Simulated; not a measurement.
# Computed properties of Fe

Fe:
```
Fe
1.0
   -1.43318     1.43318     1.43318
    1.43318    -1.43318     1.43318
    1.43318     1.43318    -1.43318
Fe
1
Direct
  0.00000   0.00000   0.00000
```
Starting moments (μB, in the order of the atoms Fe): 2.8.

Space group Im-3m (No. 229), bcc (W type); conventional cell a = b = c = 2.866 Å, α = β = γ = 90.00°.

Method: plane-wave PAW r²SCAN. Structure relaxed to zero pressure with the same functional. Other levels are named where they apply.

**Cell and energy**

| Property | Result |
|---|---|
| Volume per atom | 11.78 Å³ |
| Density | 7.88 g/cm³ |

**Electronic structure**

| Property | Value |
|---|---|
| Electronic character | metallic (no gap) |
| Density of states at the Fermi level | 0.73 states/eV per atom (mean over ±0.08 eV) |

**Magnetism**

| Item | Result |
|---|---|
| Magnetic order | ferromagnetic |
| Net moment | 2.65 μB per atom |

**Mechanics**

| Quantity | Value |
|---|---|
| Bulk modulus (Birch–Murnaghan fit) | 176 GPa |
| Pressure derivative B′ | 3.6 |
| Elastic constants (relaxed ions, GPa) | C11 = 220, C12 = 150, C44 = 99.4 |
| Mechanical stability | stable (all eigenvalues of C positive) |
| Hill bulk and shear moduli | 173 and 65.5 GPa |
| Young's modulus | 174 GPa |
| Poisson's ratio | 0.33 |
| Debye temperature from the elastic constants | 423 K |

Measured values beside these (the calculation is for a static lattice, so differences also hold thermal and zero-point effects unless the basis says static lattice):

| quantity | measured | r²SCAN | basis and source |
|---|---|---|---|
| a (Å) | 2.853 | 2.866 | static lattice; 0 K; static lattice: zero-point anharmonic expansion removed; as given in Daniel Mejia-Rodriguez, S. B. Trickey, Physical review. B. (2018), arXiv:1807.09216 |
| B₀ (GPa) | 174 | 176 | static lattice; 0 K; corrected for temperature and zero-point phonon effects; as given in H. Levämäki, M. P. J. Punkkinen, K. Kokko et al., Physical Review B (2014), arXiv:1402.3671 |
| C11 (GPa) | 243 | 220 | 0 K or low temperature; 4 K; as given in Xianwei Sha, R. E. Cohen, Physical Review B (2006), arXiv:cond-mat/0612308 |
| C12 (GPa) | 138 | 150 | 0 K or low temperature; 4 K; as given in Xianwei Sha, R. E. Cohen, Physical Review B (2006), arXiv:cond-mat/0612308 |
| C44 (GPa) | 122 | 99.4 | 0 K or low temperature; 4 K; as given in Xianwei Sha, R. E. Cohen, Physical Review B (2006), arXiv:cond-mat/0612308 |

The cell was relaxed with r²SCAN under the symmetry of its start. The final state is ferromagnetic, chosen from 2 collinear starts compared on coarse meshes (ties went to the first, and starts can fall back to one state), not a proven ground state. Textbook magnetic order: ferromagnetic. Other orbital occupations within this spin state were not tried. For itinerant 3d metals, meta-GGAs of the SCAN family and hybrids are commonly reported to give too large moments. As this level gives no gap, shear constants depend on the k-mesh and smearing (Fermi–Dirac, 0.1 eV here).

Potentials: the later of the program's two PAW sets.
